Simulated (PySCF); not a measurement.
# C3H6 (propene): PBE/cc-pVDZ

What is the vertical singlet–triplet gap of C3H6 (propene) at PBE/cc-pVDZ? 

The results are computed with PySCF 2.14.0.

1 further run of the same task is left out (set aside as unsound or not needed). Runs told in other sessions of the task aren't counted.

**Experimental background.**

NIST CCCBDB quotes, for the gas: dipole moment 0.36 D.

How close the calculation comes is told below.

## (1) The molecule

C3H6: 9 atoms, total charge 0, spin state singlet. SMILES: `C=CC`. The coordinates come from a PBE0-D4/def2-TZVP relaxation.

Bond lengths: C1–C2 1.325 Å, C2–C3 1.490 Å, C1–H4 1.086 Å, C1–H5 1.084 Å, C2–H6 1.088 Å, C3–H7 1.095 Å, C3–H8 1.095 Å, C3–H9 1.092 Å. Some angles: C1–C2–C3 125.1°, C1–C2–H6 118.7°, C3–C2–H6 116.2°, C2–C1–H4 121.4°, C2–C1–H5 121.6°, C2–C3–H7 111.0°, C2–C3–H8 111.0°, C2–C3–H9 111.5°, H4–C1–H5 117.0°, H7–C3–H8 106.6°.

## (2) The energy at PBE/cc-pVDZ

input.py

```python
from pyscf import gto, dft

mol = gto.Mole()
mol.atom = '''
C     -2.134257     1.047097    -1.096419
C      0.297821     0.503234    -0.845463
C      1.407657    -1.027255     1.240416
H     -3.523961     0.383047     0.259648
H     -2.826085     2.172807    -2.661112
H      1.619495     1.212259    -2.253120
H      2.384078    -2.693427     0.499455
H      2.816448     0.063117     2.291860
H     -0.041385    -1.661258     2.564925
'''
mol.unit = 'bohr'
mol.spin = 0
mol.basis = 'cc-pvdz'
mol.verbose = 3
mol.charge = 0
mol.max_memory = 1860
mol.build()

ks = dft.RKS(mol, xc='pbe')
ks.grids.level = 5
ks.conv_tol = 1e-10
ks.kernel()
if not ks.converged:
    ks = ks.newton().run(ks.mo_coeff, ks.mo_occ)

energy = ks.e_tot
print('E(%s) = %.9f' % ('PBE', energy))
```

Launch:

```
$ OMP_NUM_THREADS=1 python input.py
```

Output:

```text
converged SCF energy = -117.733590027707
E(PBE) = -117.733590028
```

Wall time 7.8 s (1 thread of Intel Xeon 6975P-C (Granite Rapids), shared host); peak memory 0.36 GiB.

## (3) The triplet, same level

calc.py

```python
from pyscf import gto, dft

mol = gto.Mole()
mol.atom = [
    ('C', (-1.129400, 0.554100, -0.580200)),
    ('C', (0.157600, 0.266300, -0.447400)),
    ('C', (0.744900, -0.543600, 0.656400)),
    ('H', (-1.864800, 0.202700, 0.137400)),
    ('H', (-1.495500, 1.149800, -1.408200)),
    ('H', (0.857000, 0.641500, -1.192300)),
    ('H', (1.261600, -1.425300, 0.264300)),
    ('H', (1.490400, 0.033400, 1.212800)),
    ('H', (-0.021900, -0.879100, 1.357300)),
]
mol.basis = 'cc-pvdz'
mol.spin = 2
mol.verbose = 3
mol.max_memory = 1860
mol.build()

mf = dft.UKS(mol, xc='pbe')
mf.conv_tol = 1e-10
mf.grids.level = 5
mf.kernel()
if not mf.converged:
    mf = mf.newton().run(mf.mo_coeff, mf.mo_occ)

e_tot = mf.e_tot
print('E = %.10f Eh' % e_tot)
```

Launch:

```
$ OMP_NUM_THREADS=1 python calc.py
```

Output:

```text
WARN: HOMO -0.092300045430707 >= LUMO -0.312689018538158

WARN: HOMO 0.0274656833256874 >= LUMO -0.100407756453086

WARN: HOMO -0.0539447435244287 >= LUMO -0.182775705091386

WARN: HOMO -0.0542961990557544 >= LUMO -0.178644362633891

WARN: HOMO -0.0560485651735041 >= LUMO -0.178864873796712

WARN: HOMO -0.0554954710768918 >= LUMO -0.178088103940309

WARN: HOMO -0.0556659164170901 >= LUMO -0.178214351433036

WARN: HOMO -0.0556569134144604 >= LUMO -0.178163895087843

WARN: HOMO -0.0556576966367337 >= LUMO -0.17816819252409

WARN: HOMO -0.055656475181443 >= LUMO -0.17816796411078

WARN: HOMO -0.0556561259553638 >= LUMO -0.178167916776747

WARN: HOMO -0.0556565184072775 >= LUMO -0.178168215112518

converged SCF energy = -117.565058113544  <S^2> = 2.0059535  2S+1 = 3.0039664
E = -117.5650581135 Eh
```

Run time: 13 s. Hardware: 1 thread of Intel Xeon 6975P-C (Granite Rapids), shared host; peak memory 0.38 GiB.

## (4) Results

At PBE/cc-pVDZ:

| quantity | value |
| --- | --- |
| singlet: total energy | -117.73359 Eh |
| singlet: dipole moment | 0.44 D |
| singlet: HOMO energy | -6.06 eV |
| singlet: LUMO energy | -0.30 eV |
| singlet: HOMO–LUMO gap | 5.76 eV |
| triplet: total energy | -117.56506 Eh |
| triplet: dipole moment | 0.39 D |
| triplet: HOMO energy (highest over α and β) | -1.51 eV |
| triplet: ⟨S²⟩ | 2.006 |
| vertical energy of the triplet above the singlet | 4.586 eV |

What this shows: At this shape the triplet lies 4.59 eV (442 kJ/mol) above the singlet. Mulliken charges (singlet) run from -0.14 on C2 to +0.04 on H7. At PBE/cc-pVDZ: Experiment gives 0.36 D for the dipole moment (NIST CCCBDB), so the computed value is 0.08 D (22 %) too high.
